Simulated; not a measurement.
**Question.** Cu (fcc (Cu type), Fm-3m) is relaxed with the unnamed program at the r²SCAN level (PAW). What lattice parameters of the conventional cell result?

**Answer.** a = 3.579 Å.

Measured, for comparison: a (Å) 3.595 [static lattice; 0 K; as given in Gábor I. Csonka, John P. Perdew, Adrienn Ruzsinszky et al., Physical Review B (2009), arXiv:0903.4037] against 3.579. The calculation is for a static lattice.

The r²SCAN relaxation kept the symmetry of its start. The run is not spin-polarised.

Potentials: the earlier of the program's two PAW sets. The files were generated under PBE; for other functionals the program regenerates the frozen cores, and for LDA and PBEsol the local potential too.
